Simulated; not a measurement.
**SiH₃ (quartet): correlated methods under varied settings**

What do other methods and options give for SiH₃ (quartet) at this geometry, and how long do they take?

The runs use an electronic-structure code, Gaussian basis; the settings change from run to run.

17 further runs of the same task are left out: 2 for a known fault of the program, 6 that didn't finish, 9 set aside as unsound or not needed.

### 1 The system

The geometry is a PBE0/def2-TZVP stationary point (not a proven minimum) of the parent state, kept for this charge and spin.

4 atoms, charge 0, spin multiplicity 4.

Atoms are counted from 1 here; the program's logs count them from 0.

Bond lengths: Si1–H2 1.486 Å, Si1–H3 1.486 Å, Si1–H4 1.486 Å. Angles: H2–Si1–H3 111.3°, H2–Si1–H4 111.3°, H3–Si1–H4 111.3°.

### 2 HF/cc-pVDZ

in.yaml reads:

```yaml
crystal:
  periodic: [false, false, false]
  atoms:
    - {symbol: Si, position_ang: [0.000090, -0.000062, -0.043737]}
    - {symbol: H, position_ang: [1.415348, 0.014593, 0.409118]}
    - {symbol: H, position_ang: [-0.721058, 1.220018, 0.403029]}
    - {symbol: H, position_ang: [-0.696788, -1.232882, 0.406559]}
basis:
  gaussian: {orbitals: cc-pVDZ}
magnetization: {spin_polarized: true, initial_magnetization: 3}
hamiltonian: {xc: hf}
output: {forces: true, orbitals: {seedname: orbitals}}
```

Launch:

```sh
$ dft run in.yaml --threads 1 --pin off --events-out ev --progress --plain --max-ram 2393MiB
```

The log of the run, cut to the lines that bear on the results:

```text
Functional definition: HF
  name "HF"
  cite "Fock, Z. Phys. 61, 126 (1930) doi:10.1007/BF01340294"
  parent pbe
[...]
311 factors; integrals over basis functions are off by at most 1.1e-3 eV
[...]
a density is far from that of the atoms, so the factors are made again for it
326 factors; integrals over basis functions are off by at most 1.1e-3 eV
mean field -7899.76171397 eV, -290.3108883377 hartree, gradient 2.3e-5 eV, S^2 3.756972; 0 other end points of the search recorded, 0 dependent functions left out
[...]
reference -7899.76171397 eV, -290.3108883377 hartree; 10, 7 occupied and 23, 26 virtual orbitals, 326 factors
WARN: the results are in doubt because the forces break the atoms' symmetry
Total energy: -7899.76171397 eV, -290.3108883377 hartree
Atom 0 at     0.000090    -0.000062    -0.043737 Å, force     4.831111     8.546920    -3.047555 eV/Å
Atom 1 at     1.415348     0.014593     0.409118 Å, force     0.042098    -0.556536    -0.023865 eV/Å
Atom 2 at    -0.721058     1.220018     0.403029 Å, force    -0.498029    -0.251794    -0.025406 eV/Å
Atom 3 at    -0.696788    -1.232882     0.406559 Å, force    -4.375180    -7.738589     3.096826 eV/Å
Dipole moment:    -0.177443    -0.313968     0.102478 e Å
In doubt: the forces break the atoms' symmetry
```

It took 0.72 s on 1 thread of Arm Neoverse V1, shared host.

From the report: ⟨S²⟩ of the determinant 3.757 (pure quartet: 3.75). The program marks this result as in doubt; its last lines say why.

### 3 CCSDT(Q)/cc-pVDZ

Edit in.yaml of step 2 so:

```diff
@@ -10,3 +10,4 @@
 magnetization: {spin_polarized: true, initial_magnetization: 3}
-hamiltonian: {xc: hf}
-output: {forces: true, orbitals: {seedname: orbitals}}
+hamiltonian: {xc: {name: B3LYP}}
+correlation: {method: ccsdt_q, electrons: outside_noble_gas, diis_vectors: 1}
+scf: {lower_state_search: off}
```

Same command.

The log of the run, cut to the lines that bear on the results:

```text
Functional definition: B3LYP
  name "B3LYP"
  cite "Stephens, Devlin, Chabalowski & Frisch, J. Phys. Chem. 98, 11623 (1994) doi:10.1021/j100096a001"
  cite "Becke, Phys. Rev. A 38, 3098 (1988) doi:10.1103/PhysRevA.38.3098"
  cite "Lee, Yang & Parr, Phys. Rev. B 37, 785 (1988) doi:10.1103/PhysRevB.37.785"
  cite "Vosko, Wilk & Nusair, Can. J. Phys. 58, 1200 (1980) doi:10.1139/p80-159"
[...]
615 factors; integrals over basis functions are off by at most 1.9e-7 eV
[...]
mean field -7916.61363040 eV, -290.9301848437 hartree, gradient 2.8e-6 eV, S^2 3.752508; 0 other end points of the search recorded, 0 dependent functions left out
5 core orbitals not correlated: weight in the atoms' cores, before any rotation towards them, 1.000 or more for the frozen orbitals, at most 0.000 for the correlated occupied ones
reference -7899.39926231 eV, -290.2975684848 hartree; 5, 2 occupied and 23, 26 virtual orbitals, 615 factors
second order -2.57194724 eV of doubles, -0.15599875 eV of singles
cycle   1  -3.14557871 eV  change   -4.2e-1 eV  update   6.1e-2
[...]
cycle  10  -3.48537197 eV  change    5.5e-8 eV  update   2.1e-7
perturbative correction -0.01870171 eV, -0.0006872751 hartree
Total energy: -7902.90333599 eV, -290.4263408174 hartree
Checks for a lower state left out: stability, starts, cluster_reference, orbital_swaps, neighbouring_geometries, increment
```

It took 15 s on 1 thread of Arm Neoverse V1, shared host.

From the report: ⟨S²⟩ of the determinant 3.753 (pure quartet: 3.75); correlation -3.5041 eV; T1 0.037; largest double amplitude 0.40. The orbitals are Kohn-Sham ones, so correlation energy and T1 don't compare with those on Hartree-Fock orbitals.

### 4 CASCI(7,6)/cc-pVDZ

in.yaml reads:

```yaml
crystal:
  periodic: [false, false, false]
  atoms:
    - {symbol: Si, position_ang: [0.000090, -0.000062, -0.043737]}
    - {symbol: H, position_ang: [1.415348, 0.014593, 0.409118]}
    - {symbol: H, position_ang: [-0.721058, 1.220018, 0.403029]}
    - {symbol: H, position_ang: [-0.696788, -1.232882, 0.406559]}
basis:
  gaussian: {orbitals: cc-pVDZ}
magnetization: {spin_polarized: false, initial_magnetization: 3}
correlation: {active_space: {window: {electrons: 7, orbitals: 6}, fixed_orbitals: true}}
output: {forces: true}
```

Launched as before.

The log of the run, cut to the lines that bear on the results:

```text
Functional definition: HF
  name "HF"
  cite "Fock, Z. Phys. 61, 126 (1930) doi:10.1007/BF01340294"
  parent pbe
[...]
311 factors; integrals over basis functions are off by at most 1.1e-3 eV
[...]
a density is far from that of the atoms, so the factors are made again for it
326 factors; integrals over basis functions are off by at most 1.1e-3 eV
[...]
mean field -7899.70001319 eV, -290.3086208759 hartree, gradient 1.8e-6 eV, S^2 3.750000; 20 other end points of the search recorded, 0 dependent functions left out
reference -7899.70001319 eV, -290.3086208759 hartree; 10, 7 occupied and 23, 26 virtual orbitals, 326 factors
state -7899.83191237 eV, -290.3134680810 hartree
[...]
WARN: the results are in doubt because the forces break the atoms' symmetry
Total energy: -7899.83191237 eV, -290.3134680810 hartree
Atom 0 at     0.000090    -0.000062    -0.043737 Å, force     4.601953     8.139828    -3.234914 eV/Å
Atom 1 at     1.415348     0.014593     0.409118 Å, force     0.143957    -0.510017     0.088237 eV/Å
Atom 2 at    -0.721058     1.220018     0.403029 Å, force    -0.511360    -0.140275     0.086367 eV/Å
Atom 3 at    -0.696788    -1.232882     0.406559 Å, force    -4.234550    -7.489537     3.060309 eV/Å
Dipole moment:    -0.171207    -0.302815     0.122602 e Å
In doubt: the forces break the atoms' symmetry
```

It took 1.3 s on 1 thread of Arm Neoverse V1, shared host.

From the report: 90 determinants; active occupations 2.00, 1.99, 1.01, 1.00, 0.99, 0.01. The program marks this result as in doubt; its last lines say why.

### 5 CCSD on UHF/STO-3G

in.yaml reads:

```yaml
crystal:
  periodic: [false, false, false]
  atoms:
    - {symbol: Si, position_ang: [0.000090, -0.000062, -0.043737]}
    - {symbol: H, position_ang: [1.415348, 0.014593, 0.409118]}
    - {symbol: H, position_ang: [-0.721058, 1.220018, 0.403029]}
    - {symbol: H, position_ang: [-0.696788, -1.232882, 0.406559]}
basis:
  gaussian: {orbitals: STO-3G}
magnetization: {spin_polarized: true, initial_magnetization: 3}
correlation: {method: ccsd, electrons: outside_noble_gas}
```

Same command.

The log of the run, cut to the lines that bear on the results:

```text
Functional definition: HF
  name "HF"
  cite "Fock, Z. Phys. 61, 126 (1930) doi:10.1007/BF01340294"
  parent pbe
[...]
128 factors; integrals over basis functions are off by at most 2.7e-5 eV
[...]
mean field -7805.04176875 eV, -286.8299945543 hartree, gradient 8.7e-7 eV, S^2 3.750944; 8 other end points of the search recorded, 0 dependent functions left out
determinant -7805.04176875 eV, -286.8299945543 hartree, with singles and doubles -7806.18260662 eV, -286.8719195726 hartree
determinant -7805.04175369 eV, -286.8299940007 hartree, with singles and doubles -7806.18259040 eV, -286.8719189767 hartree
determinant -7804.18383272 eV, -286.7984659867 hartree, with singles and doubles -7806.19051997 eV, -286.8722103830 hartree
determinant -7802.97569457 eV, -286.7540677287 hartree, with singles and doubles -7805.74074990 eV, -286.8556816376 hartree
determinant -7802.97568431 eV, -286.7540673516 hartree, with singles and doubles -7805.74073525 eV, -286.8556810995 hartree
determinant -7805.04176875 eV, -286.8299945543 hartree, with singles and doubles -7806.23720745 eV, -286.8739261163 hartree
determinant -7805.04175369 eV, -286.8299940007 hartree, with singles and doubles -7806.23719750 eV, -286.8739257504 hartree
determinant -7804.18383272 eV, -286.7984659867 hartree, with singles and doubles -7806.21851005 eV, -286.8732389993 hartree
determinant -7802.97569457 eV, -286.7540677287 hartree, with no singles and doubles
determinant -7802.97568431 eV, -286.7540673516 hartree, with no singles and doubles
5 core orbitals not correlated: weight in the atoms' cores, before any rotation towards them, 1.000 or more for the frozen orbitals, at most 0.000 for the correlated occupied ones
reference -7805.04176875 eV, -286.8299945543 hartree; 5, 2 occupied and 2, 5 virtual orbitals, 128 factors
second order -0.68054749 eV of doubles, -0.00000000 eV of singles
cycle   1  -1.19543811 eV  change    5.9e-7 eV  update   3.5e-6
Total energy: -7806.23720687 eV, -286.8739260947 hartree
```

Wall time 0.51 s (1 thread of Arm Neoverse V1, shared host).

From the report: ⟨S²⟩ of the determinant 3.751 (pure quartet: 3.75); correlation -1.1954 eV; T1 0.051; largest double amplitude 0.25.

### 6 BCCD/6-31++G**

Edit in.yaml of step 5 so:

```diff
@@ -8,4 +8,5 @@
 basis:
-  gaussian: {orbitals: STO-3G}
-magnetization: {spin_polarized: true, initial_magnetization: 3}
-correlation: {method: ccsd, electrons: outside_noble_gas}
+  gaussian: {orbitals: "6-31++G**"}
+magnetization: {spin_polarized: false, initial_magnetization: 3}
+hamiltonian: {xc: {name: PBE0}}
+correlation: {method: bccd, electrons: outside_noble_gas}
```

The command is unchanged.

The log of the run, cut to the lines that bear on the results:

```text
Functional definition: PBE0
  name "PBE0"
  cite "Adamo & Barone, J. Chem. Phys. 110, 6158 (1999) doi:10.1063/1.478522"
  cite "Perdew, Burke & Ernzerhof, Phys. Rev. Lett. 77, 3865 (1996) doi:10.1103/PhysRevLett.77.3865"
  parent pbe
[...]
360 factors; integrals over basis functions are off by at most 1.6e-3 eV
[...]
mean field -7912.50997319 eV, -290.7793782228 hartree, gradient 1.7e-6 eV, S^2 3.750000; 12 other end points of the search recorded, 0 dependent functions left out
[...]
5 core orbitals not correlated: weight in the atoms' cores, before any rotation towards them, 1.000 or more for the frozen orbitals, at most 0.000 for the correlated occupied ones
reference -7899.19486263 eV, -290.2900569350 hartree; 5, 2 occupied and 31, 34 virtual orbitals, 360 factors
second order -2.42362398 eV of doubles, -0.17408274 eV of singles
cycle   1  -2.95537387 eV  change   -3.6e-1 eV  update   5.7e-2
[...]
cycle  15  -3.12392989 eV  change    6.1e-6 eV  update   6.8e-6
Total energy: -7902.31879252 eV, -290.4048592409 hartree
```

It took 9.5 s on 1 thread of Arm Neoverse V1, shared host.

From the report: correlation -3.1239 eV; largest double amplitude 0.06.

### 7 BCCD/cc-pVDZ

Edit in.yaml of step 6 so:

```diff
@@ -8,5 +8,6 @@
 basis:
-  gaussian: {orbitals: "6-31++G**"}
-magnetization: {spin_polarized: false, initial_magnetization: 3}
-hamiltonian: {xc: {name: PBE0}}
+  gaussian: {orbitals: cc-pVDZ}
+magnetization: {spin_polarized: true, initial_magnetization: 3}
+hamiltonian: {xc: {name: PBE}}
 correlation: {method: bccd, electrons: outside_noble_gas}
+scf: {omitted_lower_state_checks: [cluster_reference]}
```

Launched as before.

The log of the run, cut to the lines that bear on the results:

```text
Functional definition: PBE
  name "PBE"
  cite "Perdew, Burke & Ernzerhof, Phys. Rev. Lett. 77, 3865 (1996) doi:10.1103/PhysRevLett.77.3865"
  parent pbe
[...]
311 factors; integrals over basis functions are off by at most 1.1e-3 eV
[...]
a density is far from that of the atoms, so the factors are made again for it
330 factors; integrals over basis functions are off by at most 1.1e-3 eV
[...]
mean field -7911.94532584 eV, -290.7586278156 hartree, gradient 1.9e-6 eV, S^2 3.752165; 18 other end points of the search recorded, 0 dependent functions left out
5 core orbitals not correlated: weight in the atoms' cores, before any rotation towards them, 1.000 or more for the frozen orbitals, at most 0.000 for the correlated occupied ones
reference -7899.29390150 eV, -290.2936965463 hartree; 5, 2 occupied and 23, 26 virtual orbitals, 330 factors
second order -2.61268315 eV of doubles, -0.20463476 eV of singles
cycle   1  -3.23799861 eV  change   -4.2e-1 eV  update   5.6e-2
[...]
cycle  15  -3.39891807 eV  change    4.0e-6 eV  update   6.1e-6
Total energy: -7902.69281956 eV, -290.4186044814 hartree
Checks for a lower state left out: cluster_reference
```

Run time: 12 s. Hardware: 1 thread of Arm Neoverse V1, shared host.

From the report: ⟨S²⟩ of the determinant 3.752 (pure quartet: 3.75); correlation -3.3989 eV; largest double amplitude 0.05.

### 8 BCCD on ROHF/def2-SVPD

in.yaml reads:

```yaml
crystal:
  periodic: [false, false, false]
  atoms:
    - {symbol: Si, position_ang: [0.000090, -0.000062, -0.043737]}
    - {symbol: H, position_ang: [1.415348, 0.014593, 0.409118]}
    - {symbol: H, position_ang: [-0.721058, 1.220018, 0.403029]}
    - {symbol: H, position_ang: [-0.696788, -1.232882, 0.406559]}
basis:
  gaussian: {orbitals: def2-SVPD}
magnetization: {spin_polarized: false, initial_magnetization: 3}
correlation: {method: bccd, electrons: outside_noble_gas}
accuracy: high
scf: {lower_state_search: light}
output: {forces: true}
```

Launched as before.

The log of the run, cut to the lines that bear on the results:

```text
Functional definition: HF
  name "HF"
  cite "Fock, Z. Phys. 61, 126 (1930) doi:10.1007/BF01340294"
  parent pbe
[...]
902 factors; integrals over basis functions are off by at most 3.5e-9 eV
[...]
mean field -7897.41023753 eV, -290.2244731724 hartree, gradient 3.2e-8 eV, S^2 3.750000; 31 other end points of the search recorded, 0 dependent functions left out
[...]
determinant -7897.41023753 eV, -290.2244731724 hartree, with singles and doubles -7900.66417997 eV, -290.3440533513 hartree
determinant -7897.17290502 eV, -290.2157513633 hartree, with singles and doubles -7900.33370048 eV, -290.3319084542 hartree
determinant -7897.14613294 eV, -290.2147675076 hartree, with singles and doubles -7900.67693973 eV, -290.3445222638 hartree
determinant -7896.79556143 eV, -290.2018842424 hartree, with singles and doubles -7900.45944571 eV, -290.3365295060 hartree
[...]
5 core orbitals not correlated: weight in the atoms' cores, before any rotation towards them, 1.000 or more for the frozen orbitals, at most 0.000 for the correlated occupied ones
reference -7897.41023753 eV, -290.2244731724 hartree; 5, 2 occupied and 38, 41 virtual orbitals, 902 factors
second order -2.47023599 eV of doubles, -0.04482371 eV of singles
cycle   1  -3.26714962 eV  change   -5.9e-4 eV  update   1.4e-2
[...]
cycle  37  -3.25976926 eV  change   9.0e-11 eV  update  7.4e-10
[...]
WARN: the results are in doubt because the forces break the atoms' symmetry
Total energy: -7900.67000680 eV, -290.3442674833 hartree
Atom 0 at     0.000090    -0.000062    -0.043737 Å, force     3.749739    -6.343579    -2.541543 eV/Å
Atom 1 at     1.415348     0.014593     0.409118 Å, force     0.595398     0.401423     0.073578 eV/Å
Atom 2 at    -0.721058     1.220018     0.403029 Å, force    -3.706025     6.269879     2.395883 eV/Å
Atom 3 at    -0.696788    -1.232882     0.406559 Å, force    -0.639112    -0.327723     0.072082 eV/Å
Dipole moment:    -0.126993     0.214832     0.088791 e Å
In doubt: the forces break the atoms' symmetry
```

It took 21 s on 1 thread of Arm Neoverse V1, shared host; peak memory 0.3 GiB.

From the report: correlation -3.2598 eV; largest double amplitude 0.06. The program marks this result as in doubt; its last lines say why.

### 9 CCSDT(Q)/B on UHF/cc-pVDZ

in.yaml reads:

```yaml
crystal:
  periodic: [false, false, false]
  atoms:
    - {symbol: Si, position_ang: [0.000090, -0.000062, -0.043737]}
    - {symbol: H, position_ang: [1.415348, 0.014593, 0.409118]}
    - {symbol: H, position_ang: [-0.721058, 1.220018, 0.403029]}
    - {symbol: H, position_ang: [-0.696788, -1.232882, 0.406559]}
basis:
  gaussian: {orbitals: cc-pVDZ}
magnetization: {spin_polarized: true, initial_magnetization: 3}
correlation: {method: ccsdt_q_b, electrons: outside_noble_gas}
scf: {lower_state_search: full}
```

Same command.

The log of the run, cut to the lines that bear on the results:

```text
Functional definition: HF
  name "HF"
  cite "Fock, Z. Phys. 61, 126 (1930) doi:10.1007/BF01340294"
  parent pbe
[...]
615 factors; integrals over basis functions are off by at most 1.9e-7 eV
[...]
mean field -7899.76174812 eV, -290.3108895927 hartree, gradient 2.8e-6 eV, S^2 3.756972; 31 other end points of the search recorded, 0 dependent functions left out
determinant -7899.76174812 eV, -290.3108895927 hartree, with singles and doubles -7902.76702429 eV, -290.4213314547 hartree
determinant -7899.49526125 eV, -290.3010963807 hartree, with singles and doubles -7902.67459089 eV, -290.4179345898 hartree
determinant -7899.48115388 eV, -290.3005779443 hartree, with singles and doubles -7902.56622928 eV, -290.4139523742 hartree
determinant -7899.31534274 eV, -290.2944844974 hartree, with singles and doubles -7902.31872064 eV, -290.4048565994 hartree
[...]
determinant -7899.49526125 eV, -290.3010963807 hartree, with singles and doubles -7902.68346566 eV, -290.4182607316 hartree
determinant -7899.48115388 eV, -290.3005779443 hartree, with singles and doubles -7902.57056567 eV, -290.4141117336 hartree
determinant -7899.31534274 eV, -290.2944844974 hartree, with singles and doubles -7902.32799806 eV, -290.4051975382 hartree
5 core orbitals not correlated: weight in the atoms' cores, before any rotation towards them, 1.000 or more for the frozen orbitals, at most 0.000 for the correlated occupied ones
reference -7899.76174812 eV, -290.3108895927 hartree; 5, 2 occupied and 23, 26 virtual orbitals, 615 factors
second order -2.29456926 eV of doubles, -0.00000000 eV of singles
cycle   1  -2.75785729 eV  change   -4.6e-1 eV  update   6.7e-2
[...]
cycle  29  -3.16555183 eV  change    1.9e-7 eV  update   1.8e-7
perturbative correction -0.01626285 eV, -0.0005976486 hartree
Total energy: -7902.94356280 eV, -290.4278191255 hartree
```

Wall time 8.5 s (1 thread of Arm Neoverse V1, shared host).

From the report: ⟨S²⟩ of the determinant 3.757 (pure quartet: 3.75); correlation -3.1818 eV; T1 0.054; largest double amplitude 0.35.

### 10 CCSDT on UHF/cc-pVDZ

Edit in.yaml of step 9 so:

```diff
@@ -10,3 +10,4 @@
 magnetization: {spin_polarized: true, initial_magnetization: 3}
-correlation: {method: ccsdt_q_b, electrons: outside_noble_gas}
-scf: {lower_state_search: full}
+correlation: {method: ccsdt, electrons: outside_noble_gas}
+accuracy: high
+output: {forces: true}
```

Same command.

The log of the run, cut to the lines that bear on the results:

```text
Functional definition: HF
  name "HF"
  cite "Fock, Z. Phys. 61, 126 (1930) doi:10.1007/BF01340294"
  parent pbe
[...]
698 factors; integrals over basis functions are off by at most 3.1e-9 eV
[...]
mean field -7899.76174817 eV, -290.3108895942 hartree, gradient 3.9e-8 eV, S^2 3.756972; 28 other end points of the search recorded, 0 dependent functions left out
determinant -7899.76174817 eV, -290.3108895942 hartree, with singles and doubles -7902.76702428 eV, -290.4213314545 hartree
determinant -7899.49526129 eV, -290.3010963824 hartree, with singles and doubles -7902.67459089 eV, -290.4179345898 hartree
determinant -7899.48115392 eV, -290.3005779458 hartree, with singles and doubles -7902.56622867 eV, -290.4139523519 hartree
determinant -7899.31534277 eV, -290.2944844987 hartree, with singles and doubles -7902.31871770 eV, -290.4048564914 hartree
[...]
5 core orbitals not correlated: weight in the atoms' cores, before any rotation towards them, 1.000 or more for the frozen orbitals, at most 0.000 for the correlated occupied ones
reference -7899.76174817 eV, -290.3108895942 hartree; 5, 2 occupied and 23, 26 virtual orbitals, 698 factors
second order -2.29456927 eV of doubles, -0.00000000 eV of singles
cycle   1  -2.75785732 eV  change   -4.6e-1 eV  update   6.7e-2
[...]
cycle  64  -3.16555166 eV  change  -7.9e-10 eV  update  7.0e-10
[...]
WARN: the results are in doubt because the forces break the atoms' symmetry
Total energy: -7902.92729983 eV, -290.4272214721 hartree
Atom 0 at     0.000090    -0.000062    -0.043737 Å, force     2.847824    -4.816653    -2.420858 eV/Å
Atom 1 at     1.415348     0.014593     0.409118 Å, force     1.224525    -0.128352     0.221829 eV/Å
Atom 2 at    -0.721058     1.220018     0.403029 Å, force    -3.593172     6.079768     1.979243 eV/Å
Atom 3 at    -0.696788    -1.232882     0.406559 Å, force    -0.479177    -1.134763     0.219786 eV/Å
Dipole moment:    -0.060124     0.101648     0.076278 e Å
In doubt: the forces break the atoms' symmetry
```

It took 39 s on 1 thread of Arm Neoverse V1, shared host; peak memory 0.25 GiB.

From the report: ⟨S²⟩ of the determinant 3.757 (pure quartet: 3.75); correlation -3.1656 eV; T1 0.054; largest double amplitude 0.35. Mind the lines of doubt at the end of the log.

### 11 All runs side by side

 † marks a result that the program doubts.

| level | correlated | functions | energy (eV) | time |
| --- | --- | --- | --- | --- |
| HF/cc-pVDZ † |  | 33 | -7899.7617 | 0.72 s |
| CCSDT(Q)/cc-pVDZ (on B3LYP orbitals) | outside noble gas | 33 | -7902.9033 | 15 s |
| CASCI(7,6)/cc-pVDZ † |  | 33 | -7899.8319 | 1.3 s |
| CCSD on UHF/STO-3G | outside noble gas | 12 | -7806.2372 | 0.51 s |
| BCCD/6-31++G** (on PBE0 orbitals) | outside noble gas | 41 | -7902.3188 | 9.5 s |
| BCCD/cc-pVDZ (on PBE orbitals) | outside noble gas | 33 | -7902.6928 | 12 s |
| BCCD on ROHF/def2-SVPD † | outside noble gas | 48 | -7900.6700 | 21 s |
| CCSDT(Q)/B on UHF/cc-pVDZ | outside noble gas | 33 | -7902.9436 | 8.5 s |
| CCSDT on UHF/cc-pVDZ † | outside noble gas | 33 | -7902.9273 | 39 s |

### 12 Results

| quantity | value |
| --- | --- |
| runs | 9 |
| quickest | CCSD on UHF/STO-3G, 0.51 s |
| slowest | CCSDT on UHF/cc-pVDZ †, 39 s |

Total energies in different bases, with other cores or another treatment of relativity can't be set against each other. CCSDT on UHF/cc-pVDZ † took 77 times as long as CCSD on UHF/STO-3G; the jobs differ in more than the method.
